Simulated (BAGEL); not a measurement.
# AlCl (aluminium monochloride): HF/def2-SVPD (density fitting with svp-jkfit)

Aim: the vertical singlet–triplet gap of AlCl (aluminium monochloride) at HF/def2-SVPD (density fitting with svp-jkfit), from 2 runs. 

The results are computed with BAGEL 1.2.2.

7 further runs of the same task are left out: 2 that didn't finish, 5 set aside as unsound or not needed.

**What is known from experiment.**

For the free AlCl molecule, ultraviolet absorption in laser-ablated gas cooled by helium puts the A¹Π(v′=0) ← X¹Σ⁺(v=0) Q branch of Al³⁵Cl, a peak of overlapping lines, at 38237.4877 ± 0.0005 cm⁻¹ [1]. Laser-induced fluorescence in a cryogenic buffer-gas beam used the same Q transitions, at a nominal wavelength of 261.5 nm [2]. A Dunham fit to the absorption data, which cover only the 0–0 and 1–1 bands, gives a minimum-to-minimum energy Tₑ of 38253.22 ± 0.02 cm⁻¹ [1]. The Q-branch peak lies about 16 cm⁻¹ below this, chiefly because the zero-point energy is smaller in the A state.

For the A state, the fit gives harmonic frequencies ωₑ of 452.54 ± 0.05 cm⁻¹ (Al³⁵Cl) and 447.19 ± 0.05 cm⁻¹ (Al³⁷Cl) [1]; anharmonicity puts the fundamentals about 11 cm⁻¹ lower. The rotational constants Bₑ are 0.24535 ± 0.00002 and 0.23958 ± 0.00002 cm⁻¹, respectively [1]. The equilibrium bond length is reported as 2.1220 Å [1], but Bₑ implies a bond about 0.002 Å longer, so the third decimal is doubtful.

For the a³Π₁ state, two experimental Tₑ values quoted from earlier work are 24593.84 and 24855.46 cm⁻¹ [1]. Their difference is close to the zero-point energy of the triplet state, so the higher value may refer to its v=0 level, counted from the ground-state minimum, rather than to its own minimum. The same two experiments give a³Π₁–a³Π₀ splittings of 65.84 and 62.36 cm⁻¹, and a³Π₂–a³Π₁ splittings of 64.16 and 64.29 cm⁻¹ [1]; the spread is thus much larger for the lower interval.

Sources

[1] "Spectroscopy on the $A^1\Pi \leftarrow X^1\Sigma^+$ Transition of Buffer-Gas Cooled AlCl" (2021, arXiv:2105.01211)
[2] "Low Duty Cycle Pulsed UV Technique for Spectroscopy of Aluminum Monochloride" (2024, arXiv:2406.03483)

The runs below aren't set against these values.

**1. The structure to begin with**

AlCl: 2 atoms, total charge 0, spin state singlet. As SMILES, `[Al][Cl]`. Geometry: the measured bond length.

Bond lengths: Al1–Cl2 2.130 Å.

**2. The energy at HF/def2-SVPD (density fitting with svp-jkfit)**

File job.json:

```json
{ "bagel" : [

{
  "title" : "molecule",
  "basis" : "def2-svpd.json",
  "df_basis" : "svp-jkfit",
  "angstrom" : true,
  "geometry" : [
    { "atom" : "Al", "xyz" : [    0.000000,    0.000000,    0.000000 ] },
    { "atom" : "Cl", "xyz" : [    0.000000,    0.000000,    2.130113 ] }
  ]
},
{ "title" : "hf" },
{ "title" : "print", "file" : "orbitals.molden", "orbitals" : true }

]}
```

The basis set def2-SVPD is read from a file made from the Basis Set Exchange's data (not shown).

Launch:

```bash
$ BAGEL_NUM_THREADS=1 BAGEL job.json > job.out
```

Log:

```text
* using 1 threads per process

  ===============================================================
  ===============================================================

  *** Geometry ***

  { "atom" : "Al", "xyz" : [      0.000000,      0.000000,      0.000000 ] },
  { "atom" : "Cl", "xyz" : [      0.000000,      0.000000,      4.025330 ] },

  Number of auxiliary basis functions:      256

  Since a DF basis is specified, we compute 2- and 3-index integrals:
    o Being stored without compression. Storage requirement is 0.005 GB

  Number of basis functions:       51
  Number of electrons      :       30

    * METHOD: MOLECULE                             0.04

  *** RHF ***

  === Nuclear Repulsion ===
    54.9023284483

      * DIIS with orbital gradients will be used.

  === RHF iteration (def2-svpd.json) ===
      0       -701.20170995          0.01252284           0.01
      1       -701.25432247          0.00564829           0.01
      2       -701.26403925          0.00099275           0.01
      3       -701.26476237          0.00019051           0.01
      4       -701.26478712          0.00007350           0.01
      5       -701.26479041          0.00001657           0.01
      6       -701.26479056          0.00000259           0.01
      7       -701.26479056          0.00000046           0.01
      8       -701.26479056          0.00000015           0.01
      9       -701.26479056          0.00000003           0.01
     10       -701.26479056          0.00000000           0.01
    * SCF iteration converged.

    * Permanent dipole moment:
           (    0.000000,     0.000000,     0.582039) a.u.

    * METHOD: HF                                   0.14

    * METHOD: PRINT                                0.00

  ===============================================================
```

Run time: 0.64 s. Hardware: 1 thread of Intel Xeon Platinum 8559C (Emerald Rapids), shared host; peak memory 0.08 GiB.

**3. The triplet**

File calc.json:

```json
{ "bagel": [

{
  "title": "molecule",
  "basis": "def2-svpd.json",
  "df_basis": "svp-jkfit",
  "angstrom": true,
  "geometry": [
    { "atom": "Al", "xyz": [       0.000000,       0.000000,       0.000000 ] },
    { "atom": "Cl", "xyz": [       0.000000,       0.000000,       2.130113 ] }
  ]
},

{ "title": "uhf", "nopen": 2 },

{ "title": "print", "file": "orbitals.molden", "orbitals": true }

]}
```

The basis set def2-SVPD is read from a file made from the Basis Set Exchange's data (not shown).

Launch:

```bash
$ BAGEL_NUM_THREADS=1 BAGEL calc.json > calc.out
```

Log:

```text
* using 1 threads per process

  ===============================================================
  ===============================================================

  *** Geometry ***

  { "atom" : "Al", "xyz" : [      0.000000,      0.000000,      0.000000 ] },
  { "atom" : "Cl", "xyz" : [      0.000000,      0.000000,      4.025330 ] },

  Number of auxiliary basis functions:      256

  Since a DF basis is specified, we compute 2- and 3-index integrals:
    o Being stored without compression. Storage requirement is 0.005 GB

  Number of basis functions:       51
  Number of electrons      :       30

    * METHOD: MOLECULE                             0.04

  *** Open-shell HF ***

  === Nuclear Repulsion ===
    54.9023284483

      * DIIS with orbital gradients will be used.

  === UHF iteration (def2-svpd.json) ===
      0       -701.11488376          0.02023494           0.02
      1       -701.17212740          0.01042199           0.02
      2       -701.18375030          0.00429033           0.02
      3       -701.18612995          0.00153334           0.02
      4       -701.18703875          0.00027525           0.02
      5       -701.18709075          0.00012249           0.02
      6       -701.18710792          0.00004233           0.02
      7       -701.18711064          0.00001431           0.02
      8       -701.18711100          0.00000492           0.02
      9       -701.18711105          0.00000170           0.02
     10       -701.18711105          0.00000041           0.02
     11       -701.18711105          0.00000011           0.02
     12       -701.18711105          0.00000005           0.02
     13       -701.18711105          0.00000002           0.02
     14       -701.18711105          0.00000001           0.02
    * SCF iteration converged.

    * S^2 (UHF) is 2.0023

    * Permanent dipole moment:
           (    0.000000,     0.000000,     0.827139) a.u.

    * METHOD: UHF                                  0.31

    * METHOD: PRINT                                0.01

  ===============================================================
```

Wall time 0.74 s (1 thread of Intel Xeon Platinum 8559C (Emerald Rapids), shared host); peak memory 0.08 GiB.

**4. Outcome**

Level: HF/def2-SVPD (density fitting with svp-jkfit).

```
                                        quantity          value
                           singlet: total energy  -701.26479 Eh
                          singlet: dipole moment         1.48 D
                            singlet: HOMO energy       -9.00 eV
                            singlet: LUMO energy        1.04 eV
                          singlet: HOMO–LUMO gap       10.04 eV
                           triplet: total energy  -701.18711 Eh
                          triplet: dipole moment         2.10 D
                                   triplet: ⟨S²⟩          2.002
vertical energy of the triplet above the singlet       2.114 eV
```

In words: At this shape the triplet lies 2.11 eV (49 kcal/mol) above the singlet.
